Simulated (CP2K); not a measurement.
# C3H6O (acetone) at B3LYP/cc-pVDZ

What is the energy change on altering one bond length of C3H6O (acetone) at B3LYP/cc-pVDZ? 

The results are computed with CP2K 2026.2.

**Measured values to compare with.**

From NIST CCCBDB, for the gas: dipole moment 2.88 D.

How close the calculation comes is told below.

## 1. Starting point

The species is C3H6O (10 atoms), meant as a singlet with charge 0. SMILES: `CC(C)=O`. The coordinates come from a PBE0-D4/def2-TZVP relaxation.

Bond lengths: C1–C2 1.506 Å, C2–C3 1.506 Å, C2–O4 1.206 Å, C1–H5 1.093 Å, C1–H6 1.094 Å, C1–H7 1.088 Å, C3–H8 1.094 Å, C3–H9 1.088 Å, C3–H10 1.093 Å. Some angles: C1–C2–C3 116.4°, C1–C2–O4 121.8°, C3–C2–O4 121.8°, C2–C1–H5 110.6°, C2–C1–H6 109.7°, C2–C1–H7 110.1°, C2–C3–H8 109.7°, C2–C3–H9 110.1°, C2–C3–H10 110.6°, H5–C1–H6 106.8°.

## 2. A single-point energy at B3LYP/cc-pVDZ

mol.inp reads:

```
&GLOBAL
 PROJECT mol
 RUN_TYPE ENERGY
 PRINT_LEVEL MEDIUM
&END GLOBAL

&FORCE_EVAL
 METHOD QUICKSTEP
 &DFT
  BASIS_SET_FILE_NAME ./cc_pvdz.basis
  POTENTIAL_FILE_NAME POTENTIAL
  ! Quickstep
  &QS
   METHOD GAPW
   EPS_DEFAULT 1.0E-10
  &END QS
  ! plane-wave cutoff in Ry
  &MGRID
   CUTOFF 280
   REL_CUTOFF 50
   NGRIDS 4
  &END MGRID
  &POISSON
   PERIODIC NONE
   POISSON_SOLVER MULTIPOLE
  &END POISSON
  &SCF
   SCF_GUESS ATOMIC
   EPS_SCF 1.0E-07
   MAX_SCF 100
   ADDED_MOS 5
   &DIAGONALIZATION
    ALGORITHM STANDARD
   &END DIAGONALIZATION
   &MIXING
    METHOD DIRECT_P_MIXING
    ALPHA 0.4
   &END MIXING
  &END SCF
  &XC
   &XC_FUNCTIONAL
    &HYB_GGA_XC_B3LYP
    &END HYB_GGA_XC_B3LYP
   &END XC_FUNCTIONAL
   &HF
    FRACTION 0.2
    &SCREENING
     EPS_SCHWARZ 1.0E-10
    &END SCREENING
    &MEMORY
     MAX_MEMORY 1050
    &END MEMORY
   &END HF
  &END XC
  &PRINT
   &MOMENTS
    PERIODIC F
    REFERENCE COM
    MAX_MOMENT 1
   &END MOMENTS
   &MO ON
    ENERGIES T
    OCCUPATION_NUMBERS T
    NDIGITS 6
    &EACH
     QS_SCF 0
    &END EACH
    ADD_LAST NUMERIC
   &END MO
   &LOWDIN ON
   &END LOWDIN
   &HIRSHFELD OFF
   &END HIRSHFELD
  &END PRINT
 &END DFT
 &SUBSYS
  &CELL
   ABC 10.1 10.2 10.2
   PERIODIC NONE
  &END CELL
  &COORD
   SCALED T
   C    0.43087129   0.58787745   0.43241176
   C    0.55577228   0.50974020   0.45250000
   C    0.55845545   0.42024020   0.56992157
   O    0.64854455   0.51837745   0.37862745
   H    0.34435644   0.52344608   0.43184314
   H    0.41750495   0.65622059   0.51402941
   H    0.43638614   0.64235784   0.34083333
   H    0.48330693   0.34377941   0.55879412
   H    0.65564356   0.37520098   0.57959804
   H    0.53380198   0.47437745   0.65916667
  &END COORD
  &KIND C
   BASIS_SET cc-pVDZ
   POTENTIAL ALL
   LEBEDEV_GRID 194
   RADIAL_GRID 100
  &END KIND
  &KIND O
   BASIS_SET cc-pVDZ
   POTENTIAL ALL
   LEBEDEV_GRID 194
   RADIAL_GRID 100
  &END KIND
  &KIND H
   BASIS_SET cc-pVDZ
   POTENTIAL ALL
   LEBEDEV_GRID 194
   RADIAL_GRID 100
  &END KIND
 &END SUBSYS
&END FORCE_EVAL
```

Launch:

```console
OMP_NUM_THREADS=1 cp2k.psmp -i mol.inp -o mol.out
```

What it wrote (excerpt; [...] marks lines left out):

```text
CP2K| version string:                                       CP2K version 2026.2
[...]
 GLOBAL| Method name                                                        CP2K
[...]
 GLOBAL| Run type                                                         ENERGY
[...]
 DFT| Spin restricted Kohn-Sham (RKS) calculation                            RKS
 DFT| Multiplicity                                                             1
[...]
 DFT| Charge                                                                   0
[...]
 FUNCTIONAL| HYB_GGA_XC_B3LYP:
[...]
 QS| Method:                                                                GAPW
[...]
 QS| Density cutoff [a.u.]:                                                140.0
[...]
 QS| Relative density cutoff [a.u.]:                                        25.0
[...]
                             - Atoms:                                         10
[...]
                             - Spherical basis functions:                     86
[...]
 Number of electrons:                                                         32
[...]
     1 P_Mix/Diag. 0.40E+00    5.5     0.89343768      -193.8537707055 -1.94E+02
[...]
    16 DIIS/Diag.  0.35E-07    1.5     0.00000003      -193.1635060467  2.84E-14
  *** SCF run converged in    16 steps ***
[...]
  Overlap energy of the core charge distribution:               0.00000733618895
  Self energy of the core charge distribution:               -168.71120383823850
  Core Hamiltonian energy:                                    -25.30607756324993
  Hartree energy:                                              59.90321753680884
  Exchange-correlation energy:                                 -9.26808745449228
  Hartree-Fock Exchange energy:                                -5.18382707571589
[...]
                     Mulliken Population Analysis
 #  Atom  Element  Kind  Atomic population                           Net charge
       1     C        1          5.991351                              0.008649
       2     C        1          6.034720                             -0.034720
       3     C        1          5.991135                              0.008865
       4     O        2          8.194047                             -0.194047
       5     H        3          0.966066                              0.033934
       6     H        3          0.959470                              0.040530
       7     H        3          0.968759                              0.031241
       8     H        3          0.959445                              0.040555
       9     H        3          0.968822                              0.031178
      10     H        3          0.966185                              0.033815
 # Total charge                             32.000000                 -0.000000
[...]
  Dipole moment [Debye]
    X= -0.2103801E+01 Y= -0.1968874E+00 Z=  0.1692335E+01  Total=      2.7071649
 ENERGY| Total FORCE_EVAL ( QS ) energy [hartree]           -193.163506046676645
[...]
```

Run time: 29 s. Hardware: 1 thread of Arm Neoverse V1, shared host; peak memory 0.64 GiB.

## 3. The distorted shape, same level

molecule.inp reads:

```
&force_eval
  method QS
  &dft
    basis_set_file_name ./cc_pvdz.basis
    potential_file_name POTENTIAL
    &qs
      method GAPW
      eps_default 1.0E-10
    &end qs
    &mgrid
      cutoff 280
      rel_cutoff 50
      ngrids 4
    &end mgrid
    &poisson
      periodic NONE
      poisson_solver MULTIPOLE
    &end poisson
    &scf
      scf_guess ATOMIC
      eps_scf 1.0E-07
      max_scf 150
      added_mos 3
      &diagonalization
        algorithm STANDARD
      &end diagonalization
      &mixing
        method DIRECT_P_MIXING
        alpha 0.4
      &end mixing
    &end scf
    &xc
      &xc_functional
        &hyb_gga_xc_b3lyp
        &end hyb_gga_xc_b3lyp
      &end xc_functional
      &hf
        fraction 0.2
        &screening
          eps_schwarz 1.0E-10
        &end screening
        &memory
          max_memory 1050
        &end memory
      &end hf
    &end xc
    &print
      &moments
        periodic F
        reference COM
        max_moment 1
      &end moments
      &mo ON
        energies T
        occupation_numbers T
        ndigits 6
        &each
          qs_scf 0
        &end each
        add_last NUMERIC
      &end mo
      &lowdin ON
      &end lowdin
      &hirshfeld OFF
      &end hirshfeld
      &mo_molden ON
        ndigits 8
      &end mo_molden
    &end print
  &end dft
  &subsys
    &cell
      abc 10.5 10.4 10.3
      periodic NONE
    &end cell
    &coord
      C     -1.141923     1.082783    -0.666966
      C      0.498000     0.046700    -0.400600
      C      0.525100    -0.866200     0.797100
      O      1.435000     0.134800    -1.154100
      H     -2.015723     0.425583    -0.672766
      H     -1.276923     1.779883     0.165534
      H     -1.086223     1.638483    -1.601066
      H     -0.233900    -1.646100     0.683600
      H      1.506700    -1.325600     0.895800
      H      0.276100    -0.314000     1.707400
    &end coord
    &topology
      &center_coordinates
      &end center_coordinates
    &end topology
    &kind C
      basis_set cc-pVDZ
      potential ALL
      lebedev_grid 194
      radial_grid 100
    &end kind
    &kind O
      basis_set cc-pVDZ
      potential ALL
      lebedev_grid 194
      radial_grid 100
    &end kind
    &kind H
      basis_set cc-pVDZ
      potential ALL
      lebedev_grid 194
      radial_grid 100
    &end kind
  &end subsys
&end force_eval

&global
  project_name molecule
  run_type ENERGY
  print_level MEDIUM
&end global
```

Launch:

```console
OMP_NUM_THREADS=1 cp2k.psmp -i molecule.inp -o molecule.out
```

What it wrote (excerpt; [...] marks lines left out):

```text
CP2K| version string:                                       CP2K version 2026.2
[...]
 GLOBAL| Method name                                                        CP2K
[...]
 GLOBAL| Run type                                                         ENERGY
[...]
 DFT| Spin restricted Kohn-Sham (RKS) calculation                            RKS
 DFT| Multiplicity                                                             1
[...]
 DFT| Charge                                                                   0
[...]
 FUNCTIONAL| HYB_GGA_XC_B3LYP:
[...]
 QS| Method:                                                                GAPW
[...]
 QS| Density cutoff [a.u.]:                                                140.0
[...]
 QS| Relative density cutoff [a.u.]:                                        25.0
[...]
                             - Atoms:                                         10
[...]
                             - Spherical basis functions:                     86
[...]
 Number of electrons:                                                         32
[...]
     1 P_Mix/Diag. 0.40E+00    5.3     0.88943181      -193.5294574275 -1.94E+02
[...]
    17 DIIS/Diag.  0.29E-07    1.5     0.00000004      -193.1205620161  2.84E-14
  *** SCF run converged in    17 steps ***
[...]
  Overlap energy of the core charge distribution:               0.00000723568742
  Self energy of the core charge distribution:               -168.71120383823850
  Core Hamiltonian energy:                                    -25.69719154297789
  Hartree energy:                                              60.26285228427722
  Exchange-correlation energy:                                 -9.16476193680965
  Hartree-Fock Exchange energy:                                -5.15196663166630
[...]
  Dipole moment [Debye]
    X= -0.1466893E+01 Y= -0.6293352E+00 Z=  0.1817292E+01  Total=      2.4187576
 ENERGY| Total FORCE_EVAL ( QS ) energy [hartree]           -193.120562016112473
[...]
```

It took 31 s on 1 thread of Arm Neoverse V1, shared host; peak memory 0.64 GiB.

## 4. Results

Level: B3LYP/cc-pVDZ.

| quantity | value |
| --- | --- |
| first shape: total energy | -193.16351 Eh |
| first shape: dipole moment | 2.71 D |
| first shape: HOMO energy | -6.67 eV |
| first shape: LUMO energy | -0.27 eV |
| first shape: HOMO–LUMO gap | 6.39 eV |
| distorted shape: total energy | -193.12056 Eh |
| distorted shape: dipole moment | 2.42 D |
| distorted shape: HOMO energy | -6.62 eV |
| distorted shape: LUMO energy | -0.50 eV |
| distorted shape: HOMO–LUMO gap | 6.12 eV |
| energy change with the C1–C2 bond stretched from 1.506 to 1.958 Å | 1.169 eV |

With the C1–C2 bond stretched from 1.506 to 1.958 Å the energy rises by 1.17 eV (27 kcal/mol). The first shape isn't relaxed at this level, so the change isn't measured from a minimum. The measured dipole moment is 2.88 D (NIST CCCBDB); the computed value is 0.17 D (6 %) too low.
